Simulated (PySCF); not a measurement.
# 2,3-Butanedione (C4H6O2): electronic excitations at several levels of theory, part 2 of 2

PySCF 2.14.0. Atoms count from 0. The steps go on from the part before.

**6. Ultraviolet spectrum: B3LYP/def2-SVPD**

What the job is given:

```
{"job": {"kind": "uv", "xc": "B3LYP", "basis": "def2-SVPD", "ip": true}, "charge": 0, "multiplicity": 1}
C      1.906745    -0.110641     0.491952
C      0.684773     0.175539    -0.323763
O      0.695918     0.651178    -1.432842
C     -0.665672    -0.178757     0.336032
C     -1.886900     0.088979    -0.487025
O     -0.677791    -0.634065     1.453605
H      1.835634     0.389074     1.469587
H      2.801583     0.216847    -0.050185
H      1.963799    -1.188757     0.708435
H     -1.960133     1.167297    -0.698448
H     -1.803085    -0.405823    -1.465991
H     -2.779404    -0.253618     0.049635
```

Method: TDDFT B3LYP/def2-SVPD, vertical, gas phase, core orbitals frozen in the response.

Output:

```text
coarse grid: 10240 points
cycle   1  E = -305.9667636417  dE =  8.146e-01  |g| = 1.083e+00  |ddm| = 5.042e+00
cycle   2  E = -305.0168541312  dE =  9.499e-01  |g| = 2.465e+00  |ddm| = 4.118e+00
cycle   3  E = -306.1980744430  dE = -1.181e+00  |g| = 1.629e-01  |ddm| = 3.070e+00
cycle   4  E = -306.2034740412  dE = -5.400e-03  |g| = 8.383e-02  |ddm| = 3.388e-01
cycle   5  E = -306.2051395020  dE = -1.665e-03  |g| = 1.114e-02  |ddm| = 1.122e-01
cycle   6  E = -306.2051648151  dE = -2.531e-05  |g| = 4.052e-03  |ddm| = 1.983e-02
cycle   7  E = -306.2051682113  dE = -3.396e-06  |g| = 8.798e-04  |ddm| = 5.763e-03
final grid: 99480 points
cycle   8  E = -306.2731022913  dE = -2.481e-05  |g| = 7.157e-03  |ddm| = 9.674e-02
cycle   9  E = -306.2730695927  dE =  3.270e-05  |g| = 1.482e-02  |ddm| = 2.218e-02
cycle  10  E = -306.2731124993  dE = -4.291e-05  |g| = 1.486e-03  |ddm| = 1.417e-02
cycle  11  E = -306.2731129807  dE = -4.814e-07  |g| = 7.805e-05  |ddm| = 2.013e-03
cycle  12  E = -306.2731129820  dE = -1.277e-09  |g| = 4.530e-05  |ddm| = 2.598e-04
cycle  13  E = -306.2731129826  dE = -5.326e-10  |g| = 9.055e-06  |ddm| = 8.235e-05
converged SCF energy = -306.2731129826

Static polarisability (au): isotropic 54.774, principal 40.918 59.467 63.937

Singlet excitations
state   eV       nm        f      main configurations
  1   2.6967    459.8   0.00012   H->L 0.99
  2   4.5280    273.8   0.00000   H-1->L 0.94
  3   6.0901    203.6   0.00000   H->L+2 0.90
  4   6.4126    193.3   0.00000   H->L+1 0.95
  5   6.8297    181.5   0.00009   H-4->L 0.98
  6   7.0908    174.9   0.00001   H-3->L 0.96
  7   7.1130    174.3   0.05343   H->L+3 0.85, H-2->L 0.14
  8   7.4601    166.2   0.17155   H-2->L 0.74, H->L+3 0.14
  9   7.7043    160.9   0.00021   H-6->L 0.97
 10   7.7903    159.2   0.00007   H-5->L 0.99

Triplet excitations (Tamm-Dancoff, eV): 2.1675 3.9592 5.1123 5.5638
Vertical ionisation energy (delta-SCF) = 9.4394 eV
Vertical electron affinity (delta-SCF) = 0.4928 eV
```

It took 38 s on 1 thread of Arm Neoverse V2, shared host; peak memory 0.72 GiB.

Key values: HOMO -7.06 eV, LUMO -2.77 eV; lowest singlet 2.70 eV.

**7. TDDFT and polarisability: PBE0/def2-SVPD**

The job, as its differences from that of step 6:

```diff
@@ -1,2 +1,2 @@
-{"job": {"kind": "uv", "xc": "B3LYP", "basis": "def2-SVPD", "ip": true}, "charge": 0, "multiplicity": 1}
+{"job": {"kind": "uv", "xc": "PBE0", "basis": "def2-SVPD", "ip": true}, "charge": 0, "multiplicity": 1}
 C      1.906745    -0.110641     0.491952
```

With the program's defaults for keys left out, this is: TDDFT PBE0/def2-SVPD, vertical, gas phase, core orbitals frozen in the response.

Output:

```text
coarse grid: 10240 points
cycle   1  E = -305.6564712878  dE =  8.174e-01  |g| = 1.010e+00  |ddm| = 4.631e+00
cycle   2  E = -304.9433136354  dE =  7.132e-01  |g| = 2.186e+00  |ddm| = 3.880e+00
cycle   3  E = -305.8621038002  dE = -9.188e-01  |g| = 1.262e-01  |ddm| = 2.860e+00
cycle   4  E = -305.8653330607  dE = -3.229e-03  |g| = 6.455e-02  |ddm| = 2.535e-01
cycle   5  E = -305.8663063740  dE = -9.733e-04  |g| = 9.080e-03  |ddm| = 8.666e-02
cycle   6  E = -305.8663228854  dE = -1.651e-05  |g| = 3.320e-03  |ddm| = 1.675e-02
cycle   7  E = -305.8663251487  dE = -2.263e-06  |g| = 7.418e-04  |ddm| = 4.935e-03
final grid: 99480 points
cycle   8  E = -305.9228521607  dE =  7.779e-07  |g| = 1.435e-02  |ddm| = 9.728e-02
cycle   9  E = -305.9227285314  dE =  1.236e-04  |g| = 2.917e-02  |ddm| = 4.294e-02
cycle  10  E = -305.9228922186  dE = -1.637e-04  |g| = 1.637e-03  |ddm| = 2.911e-02
cycle  11  E = -305.9228928336  dE = -6.151e-07  |g| = 8.485e-05  |ddm| = 2.294e-03
cycle  12  E = -305.9228928353  dE = -1.623e-09  |g| = 4.276e-05  |ddm| = 2.822e-04
cycle  13  E = -305.9228928357  dE = -4.745e-10  |g| = 7.159e-06  |ddm| = 8.222e-05
converged SCF energy = -305.9228928357

Static polarisability (au): isotropic 54.145, principal 40.446 58.697 63.291

Singlet excitations
state   eV       nm        f      main configurations
  1   2.7374    452.9   0.00013   H->L 0.99
  2   4.5976    269.7   0.00000   H-1->L 0.91, H->L+2 0.08
  3   6.2909    197.1   0.00000   H->L+2 0.88, H-1->L 0.09
  4   6.6911    185.3   0.00000   H->L+1 0.96
  5   6.9845    177.5   0.00011   H-4->L 0.97
  6   7.2688    170.6   0.00000   H-3->L 0.97
  7   7.3970    167.6   0.08390   H->L+3 0.65, H-2->L 0.33
  8   7.6634    161.8   0.16326   H-2->L 0.58, H->L+3 0.34
  9   7.8472    158.0   0.00017   H-6->L 0.96
 10   7.9931    155.1   0.00007   H-5->L 0.98

Triplet excitations (Tamm-Dancoff, eV): 2.1571 3.9740 5.0833 5.5554
Vertical ionisation energy (delta-SCF) = 9.4293 eV
Vertical electron affinity (delta-SCF) = 0.4534 eV
```

Run time: 39 s. Hardware: 1 thread of Arm Neoverse V2, shared host; peak memory 0.72 GiB.

Key values: HOMO -7.27 eV, LUMO -2.51 eV; lowest singlet 2.74 eV.

**8. Excited states and response: BHandHLYP/def2-SVPD**

The job, as its differences from that of step 7:

```diff
@@ -1,2 +1,2 @@
-{"job": {"kind": "uv", "xc": "PBE0", "basis": "def2-SVPD", "ip": true}, "charge": 0, "multiplicity": 1}
+{"job": {"kind": "uv", "xc": "BHandHLYP", "basis": "def2-SVPD", "ip": true}, "charge": 0, "multiplicity": 1}
 C      1.906745    -0.110641     0.491952
```

With the program's defaults for keys left out, this is: TDDFT BHandHLYP/def2-SVPD, vertical, gas phase, core orbitals frozen in the response.

Output:

```text
coarse grid: 10240 points
cycle   1  E = -305.8262517584  dE =  9.401e-01  |g| = 1.015e+00  |ddm| = 4.584e+00
cycle   2  E = -305.5160772951  dE =  3.102e-01  |g| = 1.687e+00  |ddm| = 3.014e+00
cycle   3  E = -306.0443808386  dE = -5.283e-01  |g| = 5.895e-02  |ddm| = 2.019e+00
cycle   4  E = -306.0452568977  dE = -8.761e-04  |g| = 3.683e-02  |ddm| = 1.595e-01
cycle   5  E = -306.0456073753  dE = -3.505e-04  |g| = 7.427e-03  |ddm| = 6.790e-02
cycle   6  E = -306.0456255521  dE = -1.818e-05  |g| = 2.447e-03  |ddm| = 1.910e-02
cycle   7  E = -306.0456273332  dE = -1.781e-06  |g| = 8.655e-04  |ddm| = 6.279e-03
final grid: 99480 points
cycle   8  E = -306.0905039592  dE = -1.387e-05  |g| = 2.830e-03  |ddm| = 5.498e-02
cycle   9  E = -306.0905029544  dE =  1.005e-06  |g| = 3.814e-03  |ddm| = 9.409e-03
cycle  10  E = -306.0905058024  dE = -2.848e-06  |g| = 4.342e-04  |ddm| = 4.038e-03
cycle  11  E = -306.0905058416  dE = -3.919e-08  |g| = 9.980e-05  |ddm| = 7.211e-04
cycle  12  E = -306.0905058442  dE = -2.621e-09  |g| = 1.563e-05  |ddm| = 2.478e-04
cycle  13  E = -306.0905058443  dE = -9.493e-11  |g| = 6.836e-06  |ddm| = 3.549e-05
converged SCF energy = -306.0905058443

Static polarisability (au): isotropic 52.466, principal 39.755 56.572 61.073

Singlet excitations
state   eV       nm        f      main configurations
  1   3.1198    397.4   0.00017   H->L 0.96
  2   4.9139    252.3   0.00000   H-1->L 0.78, H->L+3 0.18
  3   7.4486    166.5   0.00000   H->L+1 0.80, H->L+3 0.12
  4   7.5133    165.0   0.00002   H->L+3 0.63, H->L+1 0.15, H-1->L 0.15
  5   7.8590    157.8   0.00032   H-4->L 0.83
  6   8.0408    154.2   0.25775   H-2->L 0.79, H->L+2 0.16
  7   8.0931    153.2   0.00001   H-3->L 0.97
  8   8.4509    146.7   0.00007   H-7->L 0.91
  9   8.5309    145.3   0.11553   H->L+2 0.81, H-2->L 0.16
 10   8.7898    141.1   0.05672   H->L+4 0.83, H-1->L+1 0.12

Triplet excitations (Tamm-Dancoff, eV): 2.5548 4.2992 5.0523 5.6343
Vertical ionisation energy (delta-SCF) = 9.8305 eV
Vertical electron affinity (delta-SCF) = 0.3136 eV
```

It took 39 s on 1 thread of Arm Neoverse V2, shared host; peak memory 0.72 GiB.

This run: HOMO -8.86 eV, LUMO -1.32 eV; lowest singlet 3.12 eV.

**9. Run by run: electronic excitations**

Excitations and ground-state properties, with basis size and wall time:

```csv
run,lowest singlet (eV),brightest (eV),f,gap (eV),α (Å³),μ (D),functions,time
HF/def2-SVPD,3.66,8.58,0.422,12.97,7.46,0.05,174,9.3 s
LDA/def2-SVPD,2.25,6.61,0.101,2.01,8.49,0.04,174,33 s
PBE/def2-SVPD,2.31,6.71,0.102,2.10,8.42,0.04,174,49 s
B3LYP/def2-SVPD,2.70,7.46,0.172,4.29,8.12,0.05,174,38 s
PBE0/def2-SVPD,2.74,7.66,0.163,4.76,8.02,0.05,174,39 s
BHandHLYP/def2-SVPD,3.12,8.04,0.258,7.54,7.77,0.05,174,39 s
```

Measured polarisability: 8.20 Å³ (gas; NIST CCCBDB Release 22 (SRD 101), experimental polarizabilities).

**10. Results**

The summary covers parts 1 to 2.

```
                                quantity                        value
                             point group                           Ci
    rotational constants (main isotopes)         5.31, 3.41, 2.13 GHz
           lowest singlet (HF/def2-SVPD)  3.66 eV (339 nm), f = 0.000
brightest single state of those computed  state 3, 8.58 eV, f = 0.422
                          lowest triplet                      3.07 eV
             range of the lowest singlet              2.25 to 3.66 eV
```

**Reading.** Single values in the summary come from the first run of each kind that ended normally (HF/def2-SVPD), which need not be the best level. The start was shaken at random, so part of the energy gained undoes that. Over 13 steps the energy fell by 0.991 eV; of the close pairs, C1–C3 changed most, 1.416 to 1.544 Å. The first singlet state (HOMO→LUMO 0.88) lies at 3.66 eV and is dark; of the 10 states computed, the strongest absorption comes from state 3 at 8.58 eV. The lowest triplet lies 0.59 eV below the lowest singlet (triplets in Tamm-Dancoff, singlets in full TDDFT). The polarisability is 9 % below the measured 8.20 Å³. The lowest singlet runs from 2.25 eV (LDA/def2-SVPD) to 3.66 eV (HF/def2-SVPD), while the orbital gap spans 2.01 to 12.97 eV: the excitation energy moves far less from run to run than the orbital gap does. The lowest state need not be the same one in every run. The runs solved for a few states only, so the brightest column depends on that window. For the measured polarisability, B3LYP/def2-SVPD misses least (0.08 Å³, 38 s) and HF/def2-SVPD most (0.74 Å³, 9.3 s). One molecule ranks no method: errors cancel, and vibration and temperature are missing from all runs.
